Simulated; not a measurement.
With PBEsol in a plane-wave PAW code, BeO in the wurtzite structure (P6_3mc) relaxes to a = 2.693 Å, c = 4.373 Å. Be has 4 nearest neighbours from 1.64 Å (tetrahedral); O has 4 nearest neighbours from 1.64 Å (tetrahedral). Against the elements it lies at -2.78 eV/atom, with no fitted shifts.

The Kohn–Sham gap is 7.51 eV (direct). The valence maximum lies at Γ and the conduction minimum at Γ. The screened hybrid HSE06 puts the gap at 9.55 eV. Electrons at the band edge weigh 0.54, 0.61, 0.61 mₑ (principal values). The hole mass is 0.38, 3.4, 3.4 mₑ (principal values).

The bulk modulus is 2180 kbar. The relaxed-ion elastic constants in GPa are C11 = 437, C12 = 125, C13 = 89.7, C33 = 475, C44 = 138. The elastic constants imply a Debye temperature near 1240 K. Perturbation theory gives ε∞ = 3.11 (xx = yy), 3.17 (zz). Letting the ions move raises it to ε0 = 6.83 (xx = yy), 7.64 (zz). Born charges are Be +1.81, O -1.81 e. The phonon dispersion is stable (no imaginary branch). Without the LO–TO term the highest mode at Γ lies at 871 cm^-1.

Measured, for comparison: gap (eV) 11.29 [Γ/Γ; static lattice; as given in Anna Miglio, Véronique Brousseau-Couture, Emile Godbout et al., npj Computational Materials (2020), arXiv:2011.12765] against 7.51; HSE06 9.55; ε∞ 2.95 [temperature not stated; as given in Jiangang He, Cesare Franchini, Journal of Physics Condensed Matter (2017), arXiv:1706.08159] against 3.13; K_Hill (GPa) 224 [temperature not stated; as given in Cormac Toher, Corey Oses, Jose J. Plata et al., Physical Review Materials (2017), arXiv:1611.05714] against 218. The calculation is for a static lattice.

The PBEsol relaxation kept the symmetry of its start. The references are the lowest solids computed at this level, not always the standard phases (solids in place of the gases).

Potentials: the later of the program's two PAW sets.
